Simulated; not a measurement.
# NaH₂+ (triplet): PBE, r2SCAN, PBE0, B3LYP, BHLYP, wB97M-V, B2PLYP, RPA-PBE over vertical gaps between states and displaced geometries, cc-pVQZ, part 2 of 3

Gaussian basis; cc-pVQZ, all electrons in the functionals, frozen cores in the correlation of double hybrids and RPA. The steps go on from the part before.

## (15) B3LYP, charge 1, singlet

in.yaml reads:

```yaml
crystal:
  periodic: [false, false, false]
  atoms:
    - {symbol: Na, position_ang: [0.000000, 0.000000, 0.000000]}
    - {symbol: H, position_ang: [0.000000, 0.000000, -2.627400]}
    - {symbol: H, position_ang: [0.000000, 0.000000, 2.627400]}
basis:
  gaussian: {orbitals: cc-pVQZ}
total_charge: 1
magnetization: {spin_polarized: true, initial_magnetization: 0}
hamiltonian: {xc: {name: B3LYP}}
```

Command:

```
> dft run in.yaml --threads 1 --pin off --events-out ev --progress --plain --max-ram 2393MiB
```

Log (excerpt; [...] marks lines left out):

```text
Functional definition: B3LYP
  name "B3LYP"
  cite "Stephens, Devlin, Chabalowski & Frisch, J. Phys. Chem. 98, 11623 (1994) doi:10.1021/j100096a001"
  cite "Becke, Phys. Rev. A 38, 3098 (1988) doi:10.1103/PhysRevA.38.3098"
  cite "Lee, Yang & Parr, Phys. Rev. B 37, 785 (1988) doi:10.1103/PhysRevB.37.785"
  cite "Vosko, Wilk & Nusair, Can. J. Phys. 58, 1200 (1980) doi:10.1139/p80-159"
[...]
393 factors; their error is unknown
[...]
mean field -4438.48710014 eV, -163.1113924156 hartree, gradient 9.4e-6 eV, S^2 0.999481; 6 other end points of the search recorded, 0 dependent functions left out
reference -4438.48736292 eV, -163.1114020724 hartree; 6, 6 occupied and 113, 113 virtual orbitals, 393 factors
Total energy: -4438.48736292 eV, -163.1114020724 hartree
```

Wall time 7 s (1 thread of Intel Xeon at 2.60GHz, shared host).

From the report: ⟨S²⟩ of the determinant 0.999 (pure singlet: 0.00). The determinant of B3LYP (⟨S²⟩ 1.00) is far from a pure spin state, so its energy mixes those of several spin states; that is harmless only where they are near-degenerate.

From charge 1, triplet: -1.8 meV.

## (16) B3LYP, displaced geometry v1

in.yaml reads:

```yaml
crystal:
  periodic: [false, false, false]
  atoms:
    - {symbol: Na, position_ang: [-0.015433, -0.009008, 0.021640]}
    - {symbol: H, position_ang: [-0.016266, -0.025151, -2.616913]}
    - {symbol: H, position_ang: [0.031698, 0.034159, 2.595273]}
basis:
  gaussian: {orbitals: cc-pVQZ}
total_charge: 1
magnetization: {spin_polarized: true, initial_magnetization: 2}
hamiltonian: {xc: {name: B3LYP}}
```

The command is unchanged.

Log (excerpt; [...] marks lines left out):

```text
Functional definition: B3LYP
  name "B3LYP"
  cite "Stephens, Devlin, Chabalowski & Frisch, J. Phys. Chem. 98, 11623 (1994) doi:10.1021/j100096a001"
  cite "Becke, Phys. Rev. A 38, 3098 (1988) doi:10.1103/PhysRevA.38.3098"
  cite "Lee, Yang & Parr, Phys. Rev. B 37, 785 (1988) doi:10.1103/PhysRevB.37.785"
  cite "Vosko, Wilk & Nusair, Can. J. Phys. 58, 1200 (1980) doi:10.1139/p80-159"
[...]
393 factors; their error is unknown
[...]
mean field -4438.48553385 eV, -163.1113348555 hartree, gradient 1.0e-5 eV, S^2 2.000006; 0 other end points of the search recorded, 0 dependent functions left out
reference -4438.48579410 eV, -163.1113444195 hartree; 7, 5 occupied and 112, 114 virtual orbitals, 393 factors
Total energy: -4438.48579410 eV, -163.1113444195 hartree
```

It took 1.9 s on 1 thread of Intel Xeon at 2.60GHz, shared host.

From the report: ⟨S²⟩ of the determinant 2.000 (pure triplet: 2.00).

From charge 1, triplet: -0.3 meV.

## (17) B3LYP, displaced geometry v2

in.yaml reads:

```yaml
crystal:
  periodic: [false, false, false]
  atoms:
    - {symbol: Na, position_ang: [0.084376, 0.005225, -0.005002]}
    - {symbol: H, position_ang: [-0.080498, 0.013599, -2.620809]}
    - {symbol: H, position_ang: [-0.003878, -0.018825, 2.625811]}
basis:
  gaussian: {orbitals: cc-pVQZ}
total_charge: 1
magnetization: {spin_polarized: true, initial_magnetization: 2}
hamiltonian: {xc: {name: B3LYP}}
```

The command is unchanged.

Log (excerpt; [...] marks lines left out):

```text
Functional definition: B3LYP
  name "B3LYP"
  cite "Stephens, Devlin, Chabalowski & Frisch, J. Phys. Chem. 98, 11623 (1994) doi:10.1021/j100096a001"
  cite "Becke, Phys. Rev. A 38, 3098 (1988) doi:10.1103/PhysRevA.38.3098"
  cite "Lee, Yang & Parr, Phys. Rev. B 37, 785 (1988) doi:10.1103/PhysRevB.37.785"
  cite "Vosko, Wilk & Nusair, Can. J. Phys. 58, 1200 (1980) doi:10.1139/p80-159"
[...]
393 factors; their error is unknown
[...]
mean field -4438.48525953 eV, -163.1113247744 hartree, gradient 1.0e-5 eV, S^2 2.000006; 0 other end points of the search recorded, 0 dependent functions left out
reference -4438.48552009 eV, -163.1113343497 hartree; 7, 5 occupied and 112, 114 virtual orbitals, 393 factors
Total energy: -4438.48552009 eV, -163.1113343497 hartree
```

Run time: 1.8 s. Hardware: 1 thread of Intel Xeon at 2.60GHz, shared host.

From the report: ⟨S²⟩ of the determinant 2.000 (pure triplet: 2.00).

From charge 1, triplet: 0.0 meV.

## (18) BHLYP, charge 1, triplet

in.yaml reads:

```yaml
crystal:
  periodic: [false, false, false]
  atoms:
    - {symbol: Na, position_ang: [0.000000, 0.000000, 0.000000]}
    - {symbol: H, position_ang: [0.000000, 0.000000, -2.627400]}
    - {symbol: H, position_ang: [0.000000, 0.000000, 2.627400]}
basis:
  gaussian: {orbitals: cc-pVQZ}
total_charge: 1
magnetization: {spin_polarized: true, initial_magnetization: 2}
hamiltonian: {xc: {name: BHLYP}}
```

The command is unchanged.

Log (excerpt; [...] marks lines left out):

```text
Functional definition: BHLYP
  name "BHLYP"
  cite "Becke, J. Chem. Phys. 98, 1372 (1993) doi:10.1063/1.464304"
  cite "Becke, Phys. Rev. A 38, 3098 (1988) doi:10.1103/PhysRevA.38.3098"
  cite "Lee, Yang & Parr, Phys. Rev. B 37, 785 (1988) doi:10.1103/PhysRevB.37.785"
[...]
432 factors; their error is unknown
[...]
mean field -4437.79018559 eV, -163.0857812781 hartree, gradient 9.0e-6 eV, S^2 2.000009; 0 other end points of the search recorded, 0 dependent functions left out
reference -4437.79035466 eV, -163.0857874915 hartree; 7, 5 occupied and 112, 114 virtual orbitals, 432 factors
Total energy: -4437.79035466 eV, -163.0857874915 hartree
```

Run time: 1.8 s. Hardware: 1 thread of Intel Xeon at 2.60GHz, shared host.

From the report: ⟨S²⟩ of the determinant 2.000 (pure triplet: 2.00).

## (19) BHLYP, displaced geometry v2

in.yaml reads:

```yaml
crystal:
  periodic: [false, false, false]
  atoms:
    - {symbol: Na, position_ang: [0.084376, 0.005225, -0.005002]}
    - {symbol: H, position_ang: [-0.080498, 0.013599, -2.620809]}
    - {symbol: H, position_ang: [-0.003878, -0.018825, 2.625811]}
basis:
  gaussian: {orbitals: cc-pVQZ}
total_charge: 1
magnetization: {spin_polarized: true, initial_magnetization: 2}
hamiltonian: {xc: {name: BHLYP}}
```

Launched as before.

Log (excerpt; [...] marks lines left out):

```text
Functional definition: BHLYP
  name "BHLYP"
  cite "Becke, J. Chem. Phys. 98, 1372 (1993) doi:10.1063/1.464304"
  cite "Becke, Phys. Rev. A 38, 3098 (1988) doi:10.1103/PhysRevA.38.3098"
  cite "Lee, Yang & Parr, Phys. Rev. B 37, 785 (1988) doi:10.1103/PhysRevB.37.785"
[...]
432 factors; their error is unknown
[...]
mean field -4437.79019016 eV, -163.0857814460 hartree, gradient 9.5e-6 eV, S^2 2.000009; 0 other end points of the search recorded, 0 dependent functions left out
reference -4437.79035920 eV, -163.0857876583 hartree; 7, 5 occupied and 112, 114 virtual orbitals, 432 factors
Total energy: -4437.79035920 eV, -163.0857876583 hartree
```

It took 1.7 s on 1 thread of Intel Xeon at 2.60GHz, shared host.

From the report: ⟨S²⟩ of the determinant 2.000 (pure triplet: 2.00).

From charge 1, triplet: 0.0 meV.

## (20) wB97M-V, charge 1, triplet

in.yaml reads:

```yaml
crystal:
  periodic: [false, false, false]
  atoms:
    - {symbol: Na, position_ang: [0.000000, 0.000000, 0.000000]}
    - {symbol: H, position_ang: [0.000000, 0.000000, -2.627400]}
    - {symbol: H, position_ang: [0.000000, 0.000000, 2.627400]}
basis:
  gaussian: {orbitals: cc-pVQZ}
total_charge: 1
magnetization: {spin_polarized: true, initial_magnetization: 2}
hamiltonian: {xc: {name: wB97M-V}}
output: {orbitals: {seedname: orbitals}}
```

Launched as before.

Log (excerpt; [...] marks lines left out):

```text
Functional definition: wB97M-V
  name "wB97M-V"
  cite "Mardirossian & Head-Gordon, J. Chem. Phys. 144, 214110 (2016) doi:10.1063/1.4952647"
  cite "Becke, J. Chem. Phys. 107, 8554 (1997) doi:10.1063/1.475007"
  cite "Vydrov & Van Voorhis, J. Chem. Phys. 133, 244103 (2010) doi:10.1063/1.3521275"
  # Of w^i u^j: cxij and so on, Table III.
[...]
  gx(w, u) = 1 - cx + cx01*u + cx10*w
[...]
      + integral(e_c_pw_mod_opposite_spin*gos(b97_w_opposite, b97_u_opposite)) + vv10(b, c)
393 factors; their error is unknown
161 factors; integrals over basis functions are off by at most 1.3e-4 eV
[...]
mean field -4437.34724765 eV, -163.0695036090 hartree, gradient 2.0e-5 eV, S^2 2.000003; 0 other end points of the search recorded, 0 dependent functions left out
reference -4437.34729837 eV, -163.0695054731 hartree; 7, 5 occupied and 112, 114 virtual orbitals, 393 factors
Total energy: -4437.34729837 eV, -163.0695054731 hartree
```

It took 4.9 s on 1 thread of Intel Xeon at 2.60GHz, shared host; peak memory 0.28 GiB.

From the report: ⟨S²⟩ of the determinant 2.000 (pure triplet: 2.00).

## (21) wB97M-V, charge 1, singlet

in.yaml: that of step 20 with these lines changed.

```diff
@@ -9,4 +9,4 @@
 total_charge: 1
-magnetization: {spin_polarized: true, initial_magnetization: 2}
+magnetization: {spin_polarized: true, initial_magnetization: 0}
 hamiltonian: {xc: {name: wB97M-V}}
-output: {orbitals: {seedname: orbitals}}
+output: {forces: true, orbitals: {seedname: orbitals}}
```

Same command.

Log:

```text
Functional definition: wB97M-V
  name "wB97M-V"
  cite "Mardirossian & Head-Gordon, J. Chem. Phys. 144, 214110 (2016) doi:10.1063/1.4952647"
  cite "Becke, J. Chem. Phys. 107, 8554 (1997) doi:10.1063/1.475007"
  cite "Vydrov & Van Voorhis, J. Chem. Phys. 133, 244103 (2010) doi:10.1063/1.3521275"
  # Of w^i u^j: cxij and so on, Table III.
  parameter omega = 0.3/bohr
  parameter cx = 0.15
  parameter cx01 = 1.007
  parameter cx10 = 0.259
  parameter css00 = 0.443
  parameter css04 = -1.437
  parameter css10 = -4.535
  parameter css20 = -3.390
  parameter css43 = 4.278
  parameter cos00 = 1.000
  parameter cos10 = 1.358
  parameter cos20 = 2.924
  parameter cos21 = -8.812
  parameter cos60 = -1.390
  parameter cos61 = 9.142
  parameter b = 6.0
  parameter c = 0.01
  gx(w, u) = 1 - cx + cx01*u + cx10*w
  gss(w, u) = css00 + css04*u^4 + css10*w + css20*w^2 + css43*w^4*u^3
  gos(w, u) = cos00 + cos10*w + (cos20 + cos21*u)*w^2 + (cos60 + cos61*u)*w^6
  exchange = spin_sum(e_x_unif_sr(omega)*gx(b97_w, b97_u_x)) + cx*exact_x_sr(omega) + exact_x_lr(omega)
  correlation = spin_sum(e_c_pw_mod_same_spin*gss(b97_w, b97_u_same))
      + integral(e_c_pw_mod_opposite_spin*gos(b97_w_opposite, b97_u_opposite)) + vv10(b, c)
393 factors; their error is unknown
161 factors; integrals over basis functions are off by at most 1.3e-4 eV
mean field evaluation 1: about -4433.5179 eV, gradient 2.1e0 eV
mean field evaluation 2: about -4433.5724 eV, gradient 3.6e-1 eV
mean field evaluation 4: about -4433.5718 eV, gradient 3.6e-1 eV
mean field evaluation 8: about -4433.6050 eV, gradient 1.1e-2 eV
mean field evaluation 16: about -4434.2215 eV, gradient 3.9e0 eV
mean field evaluation 32: about -4437.3481 eV, gradient 2.0e-3 eV
mean field -4437.34813165 eV, -163.0695360956 hartree, gradient 6.2e-6 eV, S^2 0.999782; 4 other end points of the search recorded, 0 dependent functions left out
the calculation of the forces begins
reference -4437.34818274 eV, -163.0695379729 hartree; 6, 6 occupied and 113, 113 virtual orbitals, 393 factors
Total energy: -4437.34818274 eV, -163.0695379729 hartree
Atom 0 at     0.000000     0.000000     0.000000 Å, force    -0.000000    -0.000000    -0.000000 eV/Å
Atom 1 at     0.000000     0.000000    -2.627400 Å, force    -0.000000    -0.000000    -0.049690 eV/Å
Atom 2 at     0.000000     0.000000     2.627400 Å, force    -0.000000     0.000000     0.049690 eV/Å
Dipole moment:    -0.000000    -0.000000    -0.000000 e Å
```

It took 14 s on 1 thread of Intel Xeon at 2.60GHz, shared host; peak memory 0.3 GiB.

From the report: ⟨S²⟩ of the determinant 1.000 (pure singlet: 0.00). The determinant of wB97M-V (⟨S²⟩ 1.00) is far from a pure spin state, so its energy mixes those of several spin states; that is harmless only where they are near-degenerate.

From charge 1, triplet: -0.9 meV.

## (22) wB97M-V, displaced geometry v1

in.yaml reads:

```yaml
crystal:
  periodic: [false, false, false]
  atoms:
    - {symbol: Na, position_ang: [-0.015433, -0.009008, 0.021640]}
    - {symbol: H, position_ang: [-0.016266, -0.025151, -2.616913]}
    - {symbol: H, position_ang: [0.031698, 0.034159, 2.595273]}
basis:
  gaussian: {orbitals: cc-pVQZ}
total_charge: 1
magnetization: {spin_polarized: true, initial_magnetization: 2}
hamiltonian: {xc: {name: wB97M-V}}
output: {orbitals: {seedname: orbitals}}
```

The command is unchanged.

Log (excerpt; [...] marks lines left out):

```text
Functional definition: wB97M-V
  name "wB97M-V"
  cite "Mardirossian & Head-Gordon, J. Chem. Phys. 144, 214110 (2016) doi:10.1063/1.4952647"
  cite "Becke, J. Chem. Phys. 107, 8554 (1997) doi:10.1063/1.475007"
  cite "Vydrov & Van Voorhis, J. Chem. Phys. 133, 244103 (2010) doi:10.1063/1.3521275"
  # Of w^i u^j: cxij and so on, Table III.
[...]
  gx(w, u) = 1 - cx + cx01*u + cx10*w
[...]
      + integral(e_c_pw_mod_opposite_spin*gos(b97_w_opposite, b97_u_opposite)) + vv10(b, c)
393 factors; their error is unknown
161 factors; integrals over basis functions are off by at most 1.3e-4 eV
[...]
mean field -4437.34445056 eV, -163.0694008181 hartree, gradient 2.0e-5 eV, S^2 2.000003; 0 other end points of the search recorded, 0 dependent functions left out
reference -4437.34450102 eV, -163.0694026724 hartree; 7, 5 occupied and 112, 114 virtual orbitals, 393 factors
Total energy: -4437.34450102 eV, -163.0694026724 hartree
```

It took 4.6 s on 1 thread of Intel Xeon at 2.60GHz, shared host; peak memory 0.28 GiB.

From the report: ⟨S²⟩ of the determinant 2.000 (pure triplet: 2.00).

From charge 1, triplet: +2.8 meV.

## (23) wB97M-V, displaced geometry v2

in.yaml reads:

```yaml
crystal:
  periodic: [false, false, false]
  atoms:
    - {symbol: Na, position_ang: [0.084376, 0.005225, -0.005002]}
    - {symbol: H, position_ang: [-0.080498, 0.013599, -2.620809]}
    - {symbol: H, position_ang: [-0.003878, -0.018825, 2.625811]}
basis:
  gaussian: {orbitals: cc-pVQZ}
total_charge: 1
magnetization: {spin_polarized: true, initial_magnetization: 2}
hamiltonian: {xc: {name: wB97M-V}}
output: {orbitals: {seedname: orbitals}}
```

The command is unchanged.

Log (excerpt; [...] marks lines left out):

```text
Functional definition: wB97M-V
  name "wB97M-V"
  cite "Mardirossian & Head-Gordon, J. Chem. Phys. 144, 214110 (2016) doi:10.1063/1.4952647"
  cite "Becke, J. Chem. Phys. 107, 8554 (1997) doi:10.1063/1.475007"
  cite "Vydrov & Van Voorhis, J. Chem. Phys. 133, 244103 (2010) doi:10.1063/1.3521275"
  # Of w^i u^j: cxij and so on, Table III.
[...]
  gx(w, u) = 1 - cx + cx01*u + cx10*w
[...]
      + integral(e_c_pw_mod_opposite_spin*gos(b97_w_opposite, b97_u_opposite)) + vv10(b, c)
393 factors; their error is unknown
161 factors; integrals over basis functions are off by at most 1.3e-4 eV
[...]
mean field -4437.34714382 eV, -163.0694997933 hartree, gradient 2.0e-5 eV, S^2 2.000003; 0 other end points of the search recorded, 0 dependent functions left out
reference -4437.34719450 eV, -163.0695016560 hartree; 7, 5 occupied and 112, 114 virtual orbitals, 393 factors
Total energy: -4437.34719450 eV, -163.0695016560 hartree
```

It took 5 s on 1 thread of Intel Xeon at 2.60GHz, shared host; peak memory 0.28 GiB.

From the report: ⟨S²⟩ of the determinant 2.000 (pure triplet: 2.00).

From charge 1, triplet: +0.1 meV.

## (24) B2PLYP, charge 1, triplet

in.yaml reads:

```yaml
crystal:
  periodic: [false, false, false]
  atoms:
    - {symbol: Na, position_ang: [0.000000, 0.000000, 0.000000]}
    - {symbol: H, position_ang: [0.000000, 0.000000, -2.627400]}
    - {symbol: H, position_ang: [0.000000, 0.000000, 2.627400]}
basis:
  gaussian: {orbitals: cc-pVQZ}
total_charge: 1
magnetization: {spin_polarized: true, initial_magnetization: 2}
hamiltonian: {xc: {name: B2PLYP}}
correlation: {electrons: outside_noble_gas}
```

Launched as before.

Log (excerpt; [...] marks lines left out):

```text
Functional definition: B2PLYP
  name "B2PLYP"
  cite "Grimme, J. Chem. Phys. 124, 034108 (2006) doi:10.1063/1.2148954"
  cite "Becke, Phys. Rev. A 38, 3098 (1988) doi:10.1103/PhysRevA.38.3098"
  cite "Lee, Yang & Parr, Phys. Rev. B 37, 785 (1988) doi:10.1103/PhysRevB.37.785"
[...]
655 factors; integrals over basis functions are off by at most 1.0e-3 eV
[...]
mean field -4434.83258990 eV, -162.9770916414 hartree, gradient 3.5e-6 eV, S^2 2.000004; 0 other end points of the search recorded, 0 dependent functions left out
5 core orbitals not correlated: weight in the atoms' cores, before any rotation towards them, 1.000 or more for the frozen orbitals, at most 0.000 for the correlated occupied ones
reference -4434.83274807 eV, -162.9770974540 hartree; 2, 0 occupied and 112, 114 virtual orbitals, 655 factors
second order -0.00042076 eV of doubles, -0.00000000 eV of singles
Total energy: -4434.83286168 eV, -162.9771016290 hartree
```

Run time: 2.2 s. Hardware: 1 thread of Intel Xeon at 2.60GHz, shared host.

From the report: ⟨S²⟩ of the determinant 2.000 (pure triplet: 2.00).

## (25) B2PLYP, charge 1, singlet

in.yaml: that of step 24 with these lines changed.

```diff
@@ -9,3 +9,3 @@
 total_charge: 1
-magnetization: {spin_polarized: true, initial_magnetization: 2}
+magnetization: {spin_polarized: true, initial_magnetization: 0}
 hamiltonian: {xc: {name: B2PLYP}}
```

Launched as before.

Log (excerpt; [...] marks lines left out):

```text
Functional definition: B2PLYP
  name "B2PLYP"
  cite "Grimme, J. Chem. Phys. 124, 034108 (2006) doi:10.1063/1.2148954"
  cite "Becke, Phys. Rev. A 38, 3098 (1988) doi:10.1103/PhysRevA.38.3098"
  cite "Lee, Yang & Parr, Phys. Rev. B 37, 785 (1988) doi:10.1103/PhysRevB.37.785"
[...]
655 factors; integrals over basis functions are off by at most 1.0e-3 eV
[...]
mean field -4434.83342943 eV, -162.9771224936 hartree, gradient 6.4e-7 eV, S^2 0.999817; 4 other end points of the search recorded, 0 dependent functions left out
5 core orbitals not correlated: weight in the atoms' cores, before any rotation towards them, 1.000 or more for the frozen orbitals, at most 0.000 for the correlated occupied ones
reference -4434.83358902 eV, -162.9771283584 hartree; 1, 1 occupied and 113, 113 virtual orbitals, 655 factors
second order -0.00051024 eV of doubles, -0.00000000 eV of singles
Total energy: -4434.83372679 eV, -162.9771334211 hartree
```

It took 5.5 s on 1 thread of Intel Xeon at 2.60GHz, shared host.

From the report: ⟨S²⟩ of the determinant 1.000 (pure singlet: 0.00). The determinant of B2PLYP (⟨S²⟩ 1.00) is far from a pure spin state, so its energy mixes those of several spin states; that is harmless only where they are near-degenerate.

From charge 1, triplet: -0.9 meV.

## (26) B2PLYP, displaced geometry v1

in.yaml reads:

```yaml
crystal:
  periodic: [false, false, false]
  atoms:
    - {symbol: Na, position_ang: [-0.015433, -0.009008, 0.021640]}
    - {symbol: H, position_ang: [-0.016266, -0.025151, -2.616913]}
    - {symbol: H, position_ang: [0.031698, 0.034159, 2.595273]}
basis:
  gaussian: {orbitals: cc-pVQZ}
total_charge: 1
magnetization: {spin_polarized: true, initial_magnetization: 2}
hamiltonian: {xc: {name: B2PLYP}}
correlation: {electrons: outside_noble_gas}
```

Same command.

Log (excerpt; [...] marks lines left out):

```text
Functional definition: B2PLYP
  name "B2PLYP"
  cite "Grimme, J. Chem. Phys. 124, 034108 (2006) doi:10.1063/1.2148954"
  cite "Becke, Phys. Rev. A 38, 3098 (1988) doi:10.1103/PhysRevA.38.3098"
  cite "Lee, Yang & Parr, Phys. Rev. B 37, 785 (1988) doi:10.1103/PhysRevB.37.785"
[...]
655 factors; integrals over basis functions are off by at most 9.7e-4 eV
[...]
mean field -4434.83261644 eV, -162.9770926168 hartree, gradient 3.4e-6 eV, S^2 2.000005; 0 other end points of the search recorded, 0 dependent functions left out
5 core orbitals not correlated: weight in the atoms' cores, before any rotation towards them, 1.000 or more for the frozen orbitals, at most 0.000 for the correlated occupied ones
reference -4434.83277462 eV, -162.9770984295 hartree; 2, 0 occupied and 112, 114 virtual orbitals, 655 factors
second order -0.00043928 eV of doubles, -0.00000000 eV of singles
Total energy: -4434.83289322 eV, -162.9771027882 hartree
```

Run time: 2.1 s. Hardware: 1 thread of Intel Xeon at 2.60GHz, shared host.

From the report: ⟨S²⟩ of the determinant 2.000 (pure triplet: 2.00).

From charge 1, triplet: 0.0 meV.

## (27) B2PLYP, displaced geometry v2

in.yaml reads:

```yaml
crystal:
  periodic: [false, false, false]
  atoms:
    - {symbol: Na, position_ang: [0.084376, 0.005225, -0.005002]}
    - {symbol: H, position_ang: [-0.080498, 0.013599, -2.620809]}
    - {symbol: H, position_ang: [-0.003878, -0.018825, 2.625811]}
basis:
  gaussian: {orbitals: cc-pVQZ}
total_charge: 1
magnetization: {spin_polarized: true, initial_magnetization: 2}
hamiltonian: {xc: {name: B2PLYP}}
correlation: {electrons: outside_noble_gas}
```

Launched as before.

Log (excerpt; [...] marks lines left out):

```text
Functional definition: B2PLYP
  name "B2PLYP"
  cite "Grimme, J. Chem. Phys. 124, 034108 (2006) doi:10.1063/1.2148954"
  cite "Becke, Phys. Rev. A 38, 3098 (1988) doi:10.1103/PhysRevA.38.3098"
  cite "Lee, Yang & Parr, Phys. Rev. B 37, 785 (1988) doi:10.1103/PhysRevB.37.785"
[...]
655 factors; integrals over basis functions are off by at most 9.3e-4 eV
[...]
mean field -4434.83257586 eV, -162.9770911254 hartree, gradient 3.7e-6 eV, S^2 2.000004; 0 other end points of the search recorded, 0 dependent functions left out
5 core orbitals not correlated: weight in the atoms' cores, before any rotation towards them, 1.000 or more for the frozen orbitals, at most 0.000 for the correlated occupied ones
reference -4434.83273398 eV, -162.9770969362 hartree; 2, 0 occupied and 112, 114 virtual orbitals, 655 factors
second order -0.00042380 eV of doubles, -0.00000000 eV of singles
Total energy: -4434.83284841 eV, -162.9771011413 hartree
```

Run time: 2.1 s. Hardware: 1 thread of Intel Xeon at 2.60GHz, shared host.

From the report: ⟨S²⟩ of the determinant 2.000 (pure triplet: 2.00).

From charge 1, triplet: 0.0 meV.

(Part 2 of 3 ends here.)
